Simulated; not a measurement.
# BSiH (singlet): wave-function methods side by side at a displaced geometry (v1), cc-pVTZ, part 2 of 2

Gaussian basis; cc-pVTZ, core rule «outside noble gas», up to 6 orbitals frozen.

## Step 5: BCCD(T) on RHF

Contents of in.yaml:

```yaml
crystal:
  periodic: [false, false, false]
  atoms:
    - {symbol: Si, position_ang: [-0.015433, -0.009008, 0.195870]}
    - {symbol: B, position_ang: [-0.016266, -0.025151, -1.853839]}
    - {symbol: H, position_ang: [0.031698, 0.034159, 1.657969]}
basis:
  gaussian: {orbitals: cc-pVTZ}
magnetization: {spin_polarized: false}
correlation: {method: bccd_t, electrons: outside_noble_gas}
```

Launch:

```
$ dft run in.yaml --threads 1 --pin off --events-out ev --progress --plain --max-ram 2393MiB
```

Log:

```text
Functional definition: HF
  name "HF"
  cite "Fock, Z. Phys. 61, 126 (1930) doi:10.1007/BF01340294"
  parent pbe
  exchange = exact_x
  correlation = 0
462 factors; integrals over basis functions are off by at most 1.3e-3 eV
mean field evaluation 1: about -8542.6537 eV, gradient 7.9e0 eV
mean field evaluation 2: about -8542.6546 eV, gradient 7.9e0 eV
mean field evaluation 4: about -8543.1447 eV, gradient 1.2e0 eV
mean field evaluation 8: about -8543.1685 eV, gradient 1.4e-1 eV
mean field evaluation 16: about -8543.1679 eV, gradient 7.0e-1 eV
mean field evaluation 32: about -8543.0524 eV, gradient 6.2e0 eV
mean field evaluation 64: about -8543.1691 eV, gradient 7.8e-3 eV
mean field evaluation 96: about -8543.1702 eV, gradient 6.8e-2 eV
mean field evaluation 128: about -8543.1691 eV, gradient 1.9e-6 eV
mean field evaluation 160: about -8543.1718 eV, gradient 2.1e-1 eV
mean field evaluation 192: about -8539.3871 eV, gradient 8.6e-1 eV
mean field evaluation 224: about -8539.3481 eV, gradient 5.3e-4 eV
mean field -8543.17138573 eV, -313.9557576561 hartree, gradient 6.0e-10 eV, S^2 0.000000; 8 other end points of the search recorded, 0 dependent functions left out; unrestricted orbitals would lower it
mean field evaluation 256: about -8544.2346 eV, gradient 9.9e-2 eV
mean field evaluation 288: about -8543.1703 eV, gradient 2.4e-3 eV
mean field evaluation 320: about -8543.1714 eV, gradient 1.2e-4 eV
mean field evaluation 352: about -8544.2320 eV, gradient 6.4e-2 eV
mean field evaluation 384: about -8543.7471 eV, gradient 4.1e0 eV
mean field evaluation 416: about -8544.2296 eV, gradient 2.0e-1 eV
mean field evaluation 448: about -8543.1653 eV, gradient 2.3e-1 eV
mean field evaluation 480: about -8544.2380 eV, gradient 1.3e-2 eV
mean field evaluation 512: about -8544.0478 eV, gradient 1.7e0 eV
mean field evaluation 544: about -8544.2365 eV, gradient 2.5e-1 eV
mean field evaluation 576: about -8544.2388 eV, gradient 8.8e-4 eV
mean field evaluation 608: about -8543.7535 eV, gradient 7.7e-1 eV
mean field evaluation 640: about -8543.2976 eV, gradient 8.3e-1 eV
mean field evaluation 672: about -8544.2378 eV, gradient 3.1e-2 eV
mean field evaluation 704: about -8543.1598 eV, gradient 1.9e0 eV
mean field evaluation 736: about -8543.1716 eV, gradient 2.8e-3 eV
determinant -8543.17138573 eV, -313.9557576561 hartree, with singles and doubles -8549.24893442 eV, -314.1791034510 hartree
determinant -8543.16907507 eV, -313.9556727408 hartree, with singles and doubles -8549.24996822 eV, -314.1791414425 hartree
determinant -8543.17138573 eV, -313.9557576561 hartree, with singles and doubles -8549.12081401 eV, -314.1743951127 hartree
determinant -8543.16907507 eV, -313.9556727408 hartree, with singles and doubles -8549.12225688 eV, -314.1744481371 hartree
unrestricted determinant -8544.23881544 eV, -313.9949849745 hartree, S^2 1.2646
6 core orbitals not correlated: weight in the atoms' cores, before any rotation towards them, 1.000 or more for the frozen orbitals, at most 0.000 for the correlated occupied ones
reference -8543.17138573 eV, -313.9557576561 hartree; 4, 4 occupied and 68, 68 virtual orbitals, 462 factors
second order -4.89888378 eV of doubles, -0.00000000 eV of singles
cycle   1  -5.92661876 eV  change    2.3e-2 eV  update   1.3e-2
cycle   2  -5.92855763 eV  change   -1.9e-3 eV  update   3.8e-3
cycle   3  -5.92661419 eV  change    1.9e-3 eV  update   2.1e-3
cycle   4  -5.92475445 eV  change    1.9e-3 eV  update   1.4e-3
cycle   5  -5.92478269 eV  change   -2.8e-5 eV  update   7.9e-4
cycle   6  -5.92447706 eV  change    3.1e-4 eV  update   3.9e-4
cycle   7  -5.92440814 eV  change    6.9e-5 eV  update   2.1e-4
cycle   8  -5.92432062 eV  change    8.8e-5 eV  update   1.3e-4
cycle   9  -5.92428994 eV  change    3.1e-5 eV  update   7.3e-5
cycle  10  -5.92427759 eV  change    1.2e-5 eV  update   3.5e-5
cycle  11  -5.92427212 eV  change    5.5e-6 eV  update   1.5e-5
cycle  12  -5.92426652 eV  change    5.6e-6 eV  update   5.3e-6
cycle  13  -5.92426538 eV  change    1.1e-6 eV  update   1.9e-6
perturbative correction -0.41409312 eV, -0.0152176416 hartree
Total energy: -8549.50974423 eV, -314.1886880347 hartree
```

Wall time 13 s (1 thread of Arm Neoverse V2, shared host).

From the report: correlation -6.3384 eV; largest double amplitude 0.12.

## Step 6: CCSDT(Q) on RHF

Edit in.yaml of step 5 so:

```diff
@@ -9,2 +9,2 @@
 magnetization: {spin_polarized: false}
-correlation: {method: bccd_t, electrons: outside_noble_gas}
+correlation: {method: ccsdt_q, electrons: outside_noble_gas}
```

The command is unchanged.

Log:

```text
Functional definition: HF
  name "HF"
  cite "Fock, Z. Phys. 61, 126 (1930) doi:10.1007/BF01340294"
  parent pbe
  exchange = exact_x
  correlation = 0
912 factors; integrals over basis functions are off by at most 1.8e-7 eV
mean field evaluation 1: about -8542.6535 eV, gradient 7.9e0 eV
mean field evaluation 2: about -8542.6544 eV, gradient 7.9e0 eV
mean field evaluation 4: about -8543.1446 eV, gradient 1.2e0 eV
mean field evaluation 8: about -8543.1685 eV, gradient 1.4e-1 eV
mean field evaluation 16: about -8543.1680 eV, gradient 7.0e-1 eV
mean field evaluation 32: about -8543.0528 eV, gradient 6.2e0 eV
mean field evaluation 64: about -8543.1691 eV, gradient 2.3e-3 eV
mean field evaluation 96: about -8543.1707 eV, gradient 1.1e-2 eV
mean field evaluation 128: about -8543.1691 eV, gradient 6.9e-4 eV
mean field evaluation 160: about -8543.1691 eV, gradient 1.8e-2 eV
mean field evaluation 192: about -8539.3481 eV, gradient 4.7e-2 eV
mean field evaluation 224: about -8543.1335 eV, gradient 2.7e0 eV
mean field -8543.17138760 eV, -313.9557577248 hartree, gradient 1.7e-6 eV, S^2 0.000000; 8 other end points of the search recorded, 0 dependent functions left out; unrestricted orbitals would lower it
mean field evaluation 256: about -8544.2348 eV, gradient 1.2e-1 eV
mean field evaluation 288: about -8543.1703 eV, gradient 2.4e-3 eV
mean field evaluation 320: about -8543.1714 eV, gradient 1.2e-4 eV
mean field evaluation 352: about -8542.7141 eV, gradient 6.9e0 eV
mean field evaluation 384: about -8543.5023 eV, gradient 1.3e0 eV
mean field evaluation 416: about -8543.2779 eV, gradient 5.5e0 eV
mean field evaluation 448: about -8543.9053 eV, gradient 2.9e-3 eV
mean field evaluation 480: about -8544.1325 eV, gradient 2.7e0 eV
mean field evaluation 512: about -8544.2349 eV, gradient 2.0e-1 eV
mean field evaluation 544: about -8544.2380 eV, gradient 9.1e-3 eV
mean field evaluation 576: about -8544.2346 eV, gradient 6.0e-2 eV
mean field evaluation 608: about -8544.2363 eV, gradient 3.7e-1 eV
mean field evaluation 640: about -8544.2388 eV, gradient 1.2e-3 eV
mean field evaluation 672: about -8544.2330 eV, gradient 8.0e-2 eV
mean field evaluation 704: about -8543.1703 eV, gradient 6.4e-3 eV
mean field evaluation 736: about -8543.1714 eV, gradient 7.4e-3 eV
determinant -8543.17138760 eV, -313.9557577248 hartree, with singles and doubles -8549.24895619 eV, -314.1791042508 hartree
determinant -8543.16907693 eV, -313.9556728090 hartree, with singles and doubles -8549.24999024 eV, -314.1791422514 hartree
determinant -8543.17138760 eV, -313.9557577248 hartree, with singles and doubles -8549.12081311 eV, -314.1743950794 hartree
determinant -8543.16907693 eV, -313.9556728090 hartree, with singles and doubles -8549.12225660 eV, -314.1744481267 hartree
unrestricted determinant -8544.23882076 eV, -313.9949851697 hartree, S^2 1.2646
6 core orbitals not correlated: weight in the atoms' cores, before any rotation towards them, 1.000 or more for the frozen orbitals, at most 0.000 for the correlated occupied ones
reference -8543.17138760 eV, -313.9557577248 hartree; 4, 4 occupied and 68, 68 virtual orbitals, 912 factors
second order -4.89891102 eV of doubles, -0.00000000 eV of singles
cycle   1  -5.49038367 eV  change   -5.9e-1 eV  update   1.2e-1
cycle   2  -5.99040298 eV  change   -5.0e-1 eV  update   6.8e-2
cycle   3  -6.38093008 eV  change   -3.9e-1 eV  update   4.4e-2
cycle   4  -6.33884992 eV  change    4.2e-2 eV  update   2.1e-2
cycle   5  -6.36146849 eV  change   -2.3e-2 eV  update   1.6e-2
cycle   6  -6.38816580 eV  change   -2.7e-2 eV  update   1.1e-2
cycle   7  -6.38553261 eV  change    2.6e-3 eV  update   9.5e-3
cycle   8  -6.38540912 eV  change    1.2e-4 eV  update   8.6e-3
cycle   9  -6.40383762 eV  change   -1.8e-2 eV  update   7.9e-3
cycle  10  -6.40773305 eV  change   -3.9e-3 eV  update   6.8e-3
cycle  11  -6.41996211 eV  change   -1.2e-2 eV  update   5.7e-3
cycle  12  -6.42825748 eV  change   -8.3e-3 eV  update   4.5e-3
cycle  13  -6.43505219 eV  change   -6.8e-3 eV  update   3.4e-3
cycle  14  -6.44378207 eV  change   -8.7e-3 eV  update   2.1e-3
cycle  15  -6.44528262 eV  change   -1.5e-3 eV  update   1.1e-3
cycle  16  -6.44470455 eV  change    5.8e-4 eV  update   7.0e-4
cycle  17  -6.44491125 eV  change   -2.1e-4 eV  update   4.5e-4
cycle  18  -6.44485166 eV  change    6.0e-5 eV  update   3.3e-4
cycle  19  -6.44496583 eV  change   -1.1e-4 eV  update   2.7e-4
cycle  20  -6.44523611 eV  change   -2.7e-4 eV  update   2.2e-4
cycle  21  -6.44520526 eV  change    3.1e-5 eV  update   1.8e-4
cycle  22  -6.44526435 eV  change   -5.9e-5 eV  update   1.5e-4
cycle  23  -6.44524140 eV  change    2.3e-5 eV  update   1.1e-4
cycle  24  -6.44526471 eV  change   -2.3e-5 eV  update   6.6e-5
cycle  25  -6.44534407 eV  change   -7.9e-5 eV  update   4.4e-5
cycle  26  -6.44537436 eV  change   -3.0e-5 eV  update   2.4e-5
cycle  27  -6.44536811 eV  change    6.2e-6 eV  update   1.3e-5
cycle  28  -6.44536704 eV  change    1.1e-6 eV  update   7.9e-6
cycle  29  -6.44536424 eV  change    2.8e-6 eV  update   4.2e-6
cycle  30  -6.44536524 eV  change   -1.0e-6 eV  update   2.4e-6
cycle  31  -6.44536770 eV  change   -2.5e-6 eV  update   1.7e-6
cycle  32  -6.44536771 eV  change   -7.5e-9 eV  update   1.4e-6
cycle  33  -6.44536733 eV  change    3.8e-7 eV  update   1.1e-6
cycle  34  -6.44536655 eV  change    7.7e-7 eV  update   9.7e-7
cycle  35  -6.44536464 eV  change    1.9e-6 eV  update   8.0e-7
cycle  36  -6.44536294 eV  change    1.7e-6 eV  update   7.3e-7
cycle  37  -6.44536226 eV  change    6.7e-7 eV  update   5.0e-7
cycle  38  -6.44536160 eV  change    6.6e-7 eV  update   3.8e-7
cycle  39  -6.44536146 eV  change    1.5e-7 eV  update   2.2e-7
cycle  40  -6.44536160 eV  change   -1.4e-7 eV  update   1.3e-7
perturbative correction -0.09358573 eV, -0.0034392120 hartree
WARN: these amplitudes may be one of several solutions (largest doubles amplitude 0.52, level shift 0.00 eV)
Total energy: -8549.71033493 eV, -314.1960596068 hartree
```

It took 57 s on 1 thread of Arm Neoverse V2, shared host; peak memory 0.43 GiB.

From the report: correlation -6.5389 eV; T1 0.036; largest double amplitude 0.52. The report flags that the cluster equations may have other roots.

## Step 7: CASSCF and NEVPT2, 8 electrons in 9 orbitals

Edit in.yaml of step 6 so:

```diff
@@ -8,3 +8,2 @@
   gaussian: {orbitals: cc-pVTZ}
-magnetization: {spin_polarized: false}
-correlation: {method: ccsdt_q, electrons: outside_noble_gas}
+correlation: {method: sc_nevpt2, electrons: outside_noble_gas, active_space: {window: {electrons: 8, orbitals: 9}, shells: [{species: B, l: s, shell: 2}, {species: B, l: p, shell: 2}, {species: H, l: s, shell: 1}, {species: Si, l: s, shell: 3}, {species: Si, l: p, shell: 3}]}}
```

Launched as before.

Log:

```text
Functional definition: HF
  name "HF"
  cite "Fock, Z. Phys. 61, 126 (1930) doi:10.1007/BF01340294"
  parent pbe
  exchange = exact_x
  correlation = 0
912 factors; integrals over basis functions are off by at most 1.8e-7 eV
mean field evaluation 1: about -8542.6535 eV, gradient 7.9e0 eV
mean field evaluation 2: about -8542.6544 eV, gradient 7.9e0 eV
mean field evaluation 4: about -8543.1446 eV, gradient 1.2e0 eV
mean field evaluation 8: about -8543.1685 eV, gradient 1.4e-1 eV
mean field evaluation 16: about -8543.1680 eV, gradient 7.0e-1 eV
mean field evaluation 32: about -8543.0528 eV, gradient 6.2e0 eV
mean field evaluation 64: about -8542.6807 eV, gradient 8.8e0 eV
mean field evaluation 96: about -8539.1747 eV, gradient 9.9e0 eV
mean field -8543.17138760 eV, -313.9557577248 hartree, gradient 1.7e-6 eV, S^2 0.000000; 7 other end points of the search recorded, 0 dependent functions left out; unrestricted orbitals would lower it
reference -8543.17138760 eV, -313.9557577248 hartree; 10, 10 occupied and 68, 68 virtual orbitals, 912 factors
state -8546.00279342 eV, -314.0598099693 hartree
state -8546.00279342 eV, -314.0598099693 hartree; corrected -8548.66506191 eV, -314.1576465318 hartree
Total energy: -8548.66506191 eV, -314.1576465318 hartree
Checks for a lower state left out: starts, orbital_swaps
```

It took 7 s on 1 thread of Arm Neoverse V2, shared host.

From the report: 8,036 determinants; active occupations 1.98, 1.95, 1.89, 1.84, 0.11, 0.11, 0.08, 0.04, 0.01.

## Step 8: Natural occupations

Natural occupations of the CASSCF valence state about the gap (report; correlated orbitals 1 to 9): 1.979, 1.949, 1.891, 1.836, 0.110, 0.109, 0.075, 0.036, 0.014. The count of effectively unpaired electrons, Σ n²(2 − n)², is 0.26; a single determinant of this spin has 0.

## Step 9: The ladder

No level here is safe as a reference; RCCSDT(Q) serves as a yardstick only. Rows without a time come out of other runs: HF, MP2 and CCSD of CCSD(T), CCSDT of CCSDT(Q), CASSCF and MRCISD of the multireference runs. The times of RCCSD(T), UCCSD(T) include forces.

Differences are taken before rounding.

| method | energy from the lowest RHF (kJ/mol) | from RCCSDT(Q) (kJ/mol) | time |
| --- | --- | --- | --- |
| RHF | 0.0 | +630.9 |  |
| UHF | -103.0 | +527.9 |  |
| RMP2 | -472.7 | +158.2 |  |
| UMP2 | -502.5 | +128.4 |  |
| RCCSD | -574.0 | +56.9 |  |
| UCCSD | -623.9 | +7.1 |  |
| RCCSD(T) | -611.6 | +19.4 | 17 s |
| UCCSD(T) | -658.4 | -27.5 | 56 s |
| BCCD(T) | -611.6 | +19.4 | 13 s |
| RCCSDT | -621.9 | +9.0 |  |
| RCCSDT(Q) | -630.9 | 0 | 57 s |
| CASSCF valence | -273.2 | +357.7 |  |
| NEVPT2 valence | -530.1 | +100.9 | 7 s |

Among the levels timed on like hardware and quicker than the yardstick, those that no quicker one beats, quickest first: NEVPT2 valence (7 s, +100.9 kJ/mol); BCCD(T) (13 s, +19.4 kJ/mol).

The program flags UCCSD(T), RCCSDT(Q) as in doubt (see the logs), so the zero of the table is itself unsure.

## Step 10: What came out

The summary covers parts 1 to 2.

| quantity | value |
| --- | --- |
| RCCSDT(Q) below the RHF energy | -6.5389 eV |
| RMP2 from RCCSDT(Q) | +158.2 kJ/mol |
| UMP2 from RCCSDT(Q) | +128.4 kJ/mol |
| RCCSD from RCCSDT(Q) | +56.9 kJ/mol |
| RCCSD(T) from RCCSDT(Q) | +19.4 kJ/mol |
| UCCSD(T) from RCCSDT(Q) | -27.5 kJ/mol |
| NEVPT2 valence from RCCSDT(Q) | +100.9 kJ/mol |
| T1 diagnostic | 0.035 |
| effectively unpaired electrons | 0.26 |

In words: RCCSD(T) lands +19.4 kJ/mol from the yardstick (3.1 % of the correlation energy). CCSD(T) misses by +19.4 kJ/mol on the restricted determinant and by -27.5 kJ/mol on the unrestricted one; the two need not hold the same state or core. The occupations show some static correlation. Warnings: restricted reference is unstable; spin contamination; large T1 diagnostic.
